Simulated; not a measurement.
# AlH₃+ (doublet): inputs that go wrong at scale of all distances = 1.000

2 inputs are run for AlH₃+ (doublet) as typed; the log has to tell whether the result can be used and what must change.

Computed with an electronic-structure code, Gaussian basis. Level: the settings change from run to run.

17 further runs of the same task are left out: 12 that didn't finish, 5 set aside as unsound or not needed.

## (1) The geometry

The geometry derives from a PBE0/def2-TZVP stationary point (not a proven minimum). All distances are scaled together.

4 atoms, charge 1, spin multiplicity 2.

Atoms are counted from 1 here; the program's logs count them from 0.

Bond lengths: Al1–H2 1.560 Å, Al1–H3 1.560 Å. Angles: H2–Al1–H3 167.6°.

## (2) Input 1

in.yaml

```yaml
crystal:
  periodic: [false, false, false]
  atoms:
    - {symbol: Al, position_ang: [0.000000, 0.057143, 0.000000]}
    - {symbol: H, position_ang: [0.000000, 0.226182, -1.551199]}
    - {symbol: H, position_ang: [0.000000, 0.226189, 1.551197]}
    - {symbol: H, position_ang: [0.000000, -1.982029, 0.000004]}
basis:
  gaussian: {orbitals: aug-cc-pVDZ}
total_charge: 1
magnetization: {spin_polarized: false, initial_magnetization: 1}
hamiltonian: {xc: pbe0}
correlation: {method: fic_mrcisd_q, electrons: outside_noble_gas, active_space: {window: {electrons: 3, orbitals: 3}}}
accuracy: high
```

Run with:

```console
$ dft run in.yaml --threads 1 --pin off --events-out ev --progress --plain --max-ram 2393MiB
```

Log:

```text
Error: invalid value for `correlation.active_space`: it starts from restricted Hartree–Fock orbitals; set hamiltonian.xc: hf without magnetization.spin_polarized
```

It took 0.06 s on 1 thread of Intel Xeon at 2.50GHz, shared host.

Diagnosis: The run was refused. An active space is asked on a functional's orbitals. Cure: start from Hartree-Fock.

## (3) Input 2

in.yaml

```yaml
crystal:
  periodic: [false, false, false]
  atoms:
    - {symbol: Al, position_ang: [0.000000, 0.107983, 0.000000]}
    - {symbol: H, position_ang: [0.000000, 0.427416, -2.931301]}
    - {symbol: H, position_ang: [0.000000, 0.427429, 2.931297]}
    - {symbol: H, position_ang: [0.000000, -3.745440, 0.000008]}
basis:
  gaussian: {orbitals: "6-31++G**"}
total_charge: 1
magnetization: {spin_polarized: true, initial_magnetization: 1}
correlation: {method: ccsd_t, electrons: outside_noble_gas}
```

Launched as before.

Log, cut to the lines that bear on the results:

```text
Functional definition: HF
  name "HF"
  cite "Fock, Z. Phys. 61, 126 (1930) doi:10.1007/BF01340294"
  parent pbe
[...]
346 factors; integrals over basis functions are off by at most 5.1e-4 eV
[...]
mean field -6616.44992788 eV, -243.1500500589 hartree, gradient 1.9e-6 eV, S^2 1.770655; 21 other end points of the search recorded, 0 dependent functions left out
determinant -6616.44992788 eV, -243.1500500589 hartree, with singles and doubles -6617.53394600 eV, -243.1898869899 hartree
determinant -6616.41591014 eV, -243.1487999298 hartree, with singles and doubles -6617.51422199 eV, -243.1891621458 hartree
determinant -6613.30670268 eV, -243.0345386632 hartree, with singles and doubles -6613.43503531 eV, -243.0392548003 hartree
determinant -6613.30070590 eV, -243.0343182855 hartree, with singles and doubles -6613.42588989 eV, -243.0389187123 hartree
[...]
determinant -6613.04816128 eV, -243.0250374419 hartree, with singles and doubles -6613.19750326 eV, -243.0305256585 hartree
determinant -6616.44992788 eV, -243.1500500589 hartree, with singles and doubles -6617.53721210 eV, -243.1900070169 hartree
determinant -6616.41591014 eV, -243.1487999298 hartree, with singles and doubles -6617.51573178 eV, -243.1892176298 hartree
determinant -6612.01760579 eV, -242.9871652263 hartree, with singles and doubles -6616.38607948 eV, -243.1477036732 hartree
5 core orbitals not correlated: weight in the atoms' cores, before any rotation towards them, 1.000 or more for the frozen orbitals, at most 0.000 for the correlated occupied ones
reference -6616.44992788 eV, -243.1500500589 hartree; 3, 2 occupied and 33, 34 virtual orbitals, 346 factors
second order -0.71373691 eV of doubles, -0.00000000 eV of singles
cycle   1  -1.08728333 eV  change    8.8e-7 eV  update   4.5e-6
perturbative correction -0.00290360 eV, -0.0001067054 hartree
Total energy: -6617.54011482 eV, -243.1901136899 hartree
```

It took 19 s on 1 thread of Intel Xeon at 2.50GHz, shared host.

Diagnosis: The run converged, which proves nothing about the input. The coordinates are scaled by the bohr-ångström factor. The shortest distance is 2.95 Å, against 1.56 Å in the geometry of step 1. Its energy belongs to another geometry. Fix: restore the coordinates in ångström.

## (4) How the runs ended

| input | level | ended | cause | time |
| --- | --- | --- | --- | --- |
| 1 | MRCISD+Q(3,3)/aug-cc-pVDZ | refused | an active space is asked on a functional's orbitals | 0.06 s |
| 2 | CCSD(T) on UHF/6-31++G** | converged | the coordinates are scaled by the bohr-ångström factor | 19 s |

1 refused, 1 converged. The input that converges on a wrong geometry or spin is the dangerous one: no error points at it, so geometry and ⟨S²⟩ have to be checked.
